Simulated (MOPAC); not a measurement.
Input for MOPAC: PM3 on ClO, 2S+1 = 2, a point of a bond scan (R = 1.896 Å).

```
PM3 1SCF PRECISE CHARGE=0 UHF MS=0.5 THREADS=1
ClO

Cl    -0.00000000 1    -0.00000000 1    -0.50551674 1
O      0.00000000 1     0.00000000 1     1.39017104 1
```

Output:

```
*******************************************************************************
 **                                                                           **
 **                              MOPAC v23.2.5                                **
 **                                                                           **
 *******************************************************************************
 ** MOPAC's Digital Object Identifier: https://doi.org/10.5281/zenodo.6511958 **
 **                                                                           **
 ** Please cite the open-source release paper for use of this MOPAC version:  **
 ** J. E. Moussa and J. J. P. Stewart (2026)                                  **
 ** MOPAC: An open-source semiempirical molecular orbital program             **
 ** J. Open Source Softw., 11(119), 8025, https://doi.org/10.21105/joss.08025 **
 *******************************************************************************

                              PM3 CALCULATION RESULTS

 *******************************************************************************
 *  PM3        - The PM3 Hamiltonian to be used
 *  UHF        - UNRESTRICTED HARTREE-FOCK CALCULATION
 *
 *
 *
 *                 CHARGE ON SYSTEM = 0
 *
 *
 *
 *  MS=        - IN MECI, MAGNETIC COMPONENT OF SPIN =  0.5
 *  PRECISE    - TIGHTER CRITERIA TO BE USED
 *  1SCF       - DO 1 SCF AND THEN STOP
 *  THREADS=1  - MULTI-THREADING NOT USED
 *  T=         - A TIME OF 172800.0 SECONDS REQUESTED
 *  DUMP=N     - RESTART FILE WRITTEN EVERY 7200.0 SECONDS REQUESTED
 *******************************************************************************
PM3 1SCF PRECISE CHARGE=0 UHF MS=0.5 THREADS=1
 ClO

   ATOM   CHEMICAL          X               Y               Z
  NUMBER   SYMBOL      (ANGSTROMS)     (ANGSTROMS)     (ANGSTROMS)

     1      Cl         -0.00000000  *  -0.00000000  *  -0.50551674  *
     2       O          0.00000000  *   0.00000000  *   1.39017104  *



          CARTESIAN COORDINATES

    NO.       ATOM           X           Y           Z

     1        Cl         -0.0000     -0.0000     -0.5055
     2         O          0.0000      0.0000      1.3902

  O: (PM3): J. J. P. STEWART, J. COMP. CHEM. 10, 209 (1989).
 Cl: (PM3): J. J. P. STEWART, J. COMP. CHEM. 10, 209 (1989).

           Empirical Formula: O Cl  =     2 atoms



      MOLECULAR POINT GROUP   :   C*v


          UHF CALCULATION, NO. OF ALPHA ELECTRONS =    7
                           NO. OF BETA  ELECTRONS =    6

 -------------------------------------------------------------------------------
 PM3 1SCF PRECISE CHARGE=0 UHF MS=0.5 THREADS=1
 ClO



     1SCF WAS SPECIFIED, SO BFGS WAS NOT USED
     SCF FIELD WAS ACHIEVED


                              PM3 CALCULATION
                                                       MOPAC v23.2.5 Linux




          FINAL HEAT OF FORMATION =         33.70304 KCAL/MOL =     141.01353 KJ/MOL


          COSMO AREA              =         67.60 SQUARE ANGSTROMS
          COSMO VOLUME            =         49.18 CUBIC ANGSTROMS

          IONIZATION POTENTIAL    =         11.015189 EV
          ALPHA SOMO LUMO (EV)    =        -11.091 -1.297
          BETA  SOMO LUMO (EV)    =        -11.015 -1.233
          NO. OF ALPHA ELECTRONS  =          7
          NO. OF BETA  ELECTRONS  =          6
          MOLECULAR WEIGHT        =         51.4524         POINT GROUP:  C*v

          MOLECULAR DIMENSIONS (Angstroms)

            Atom       Atom       Distance
            O     2   Cl     1     1.89569
            O     2   Cl     1     0.00000
           Cl     1    O     2     0.00000


          SCF CALCULATIONS        =          1





   ATOM   CHEMICAL          X               Y               Z
  NUMBER   SYMBOL      (ANGSTROMS)     (ANGSTROMS)     (ANGSTROMS)

     1      Cl         -0.00000000  *  -0.00000000  *  -0.50551674  *
     2       O          0.00000000  *   0.00000000  *   1.39017104  *

                             CARTESIAN COORDINATES

   1   Cl       -0.000000000    -0.000000000    -0.505516740
   2    O        0.000000000     0.000000000     1.390171040


           Empirical Formula: O Cl  =     2 atoms



      MOLECULAR POINT GROUP   :   C*v


          ALPHA EIGENVALUES
 -53.65450 -30.68373 -14.95434 -14.77478 -13.83731 -11.17839 -11.09061  -1.29656


           BETA EIGENVALUES
 -53.81669 -30.08350 -14.11470 -13.25621 -11.47043 -11.01519  -1.23343  -0.75564


              NET ATOMIC CHARGES AND DIPOLE CONTRIBUTIONS

  ATOM NO.   TYPE          CHARGE      No. of ELECS.   s-Pop       p-Pop
    1         Cl           0.158525        6.8415     1.99457     4.84690
    2          O          -0.158525        6.1585     1.98794     4.17058
 DIPOLE           X         Y         Z       TOTAL
 POINT-CHG.     0.000     0.000    -1.443     1.443
 HYBRID         0.000     0.000     0.147     0.147
 SUM            0.000     0.000    -1.296     1.296


          ATOMIC ORBITAL ELECTRON POPULATIONS

     Atom    s        px        py        pz
    1 Cl   1.99457   2.00000   1.95329   0.89361
    2  O   1.98794   2.00000   1.04671   1.12387


                    (SZ)    =    0.500000
                    (S**2)  =    0.759672


          ATOMIC ORBITAL SPIN POPULATIONS

    Atom   Total    s     px     py     pz
         Atomic
    1 Cl -0.0494  0.001  0.000  0.047 -0.097
    2  O  1.0494 -0.001  0.000  0.953  0.097

 **********************
 *                    *
 * JOB ENDED NORMALLY *
 *                    *
 **********************




 == MOPAC DONE ==
```

The run finished.

Cost: about 0.04 core-seconds (a rough figure).
